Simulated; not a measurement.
LiBr:
```cif
data_Br4Li4
_chemical_formula_sum 'Li4 Br4'
_space_group_name_H-M_alt 'Fm-3m'
_space_group_IT_number 225
_space_group_name_Hall '-F 4 2 3'
_cell_length_a 5.41100
_cell_length_b 5.41100
_cell_length_c 5.41100
_cell_angle_alpha 90.000
_cell_angle_beta 90.000
_cell_angle_gamma 90.000
loop_
_atom_site_label
_atom_site_type_symbol
_atom_site_symmetry_multiplicity
_atom_site_Wyckoff_symbol
_atom_site_fract_x
_atom_site_fract_y
_atom_site_fract_z
_atom_site_occupancy
Li1 Li 4 a 0.00000 0.00000 0.00000 1
Br1 Br 4 b 0.50000 0.50000 0.50000 1
```
(The calculation used a cell of 2 atoms; values per cell refer to that cell.)

A property workflow with the unnamed program at the PBEsol level (PAW), all on one shared machine, so costs are rough. They are CPU times relative to one bare SCF run on the 9×9×9 mesh, and the meshes differ between steps as listed.

| step | k-mesh, cutoff | relative cost |
|---|---|---|
| first relaxation (coarse mesh) | 8×8×8, 420 eV | 3 |
| final relaxation | 9×9×9, 420 eV | (withheld) |
| SCF, bands and DOS | 9×9×9, 420 eV | 4 |
| effective masses | 9×9×9, 420 eV | 1 |
| optical spectrum (independent particles) | 8×8×8, 420 eV | 8 |
| SCF and bands with spin–orbit coupling | 7×7×7, 420 eV | (withheld) |
| HSE06 SCF and levels | 7×7×7, 420 eV | 70 |
| elastic tensor (finite strains) | 9×9×9, 420 eV | 8 |
| ε∞ and Born charges (DFPT) | 9×9×9, 420 eV | (withheld) |
| six volumes for the equation of state | 9×9×9, 420 eV | 6 |

### Question
Estimate the withheld costs.

### Answer

- final relaxation, relative cost: 3
- ε∞ and Born charges (DFPT), relative cost: 6
- SCF and bands with spin–orbit coupling, relative cost: 10

What the dearer levels buy for the gap (measured 7.60 eV: temperature not stated; as given in arXiv:2211.14644):

```
level                k-mesh, cutoff  gap (eV)  cost per irreducible k-point (PBEsol without band points)  miss (eV)
-------------------  --------------  --------  ---------------------------------------------------------  ---------
PBEsol                9×9×9, 420 eV      4.98                                                          1      -2.62
PBEsol + spin–orbit   7×7×7, 420 eV      4.81                                                         20      -2.79
HSE06                 7×7×7, 420 eV      6.39                                                        100      -1.21
```

The PBEsol cost here is that of the bare SCF run, while the other two include their extra band points, so these ratios overstate what the level itself costs.

The cheapest level within 20 % of the measured gap is HSE06.

Two routes to the bulk modulus. The equation of state gives 28.8 GPa at cost 6; the elastic tensor gives K_Reuss = 28.8 GPa at cost 8, with the shear constants besides. The costs lie within a factor of two. The moduli differ by 0.1 %.

Two routes to ε∞ (mean of the diagonal, meshes as listed). Independent particles give 3.92 at cost 8; DFPT with local fields gives 3.56 at cost 6 (that run also yields Born charges); measured 3.16.

The PBEsol relaxation kept the symmetry of its start. Spin–orbit coupling is left out wherever it is not named.

Potentials: the later of the program's two PAW sets.
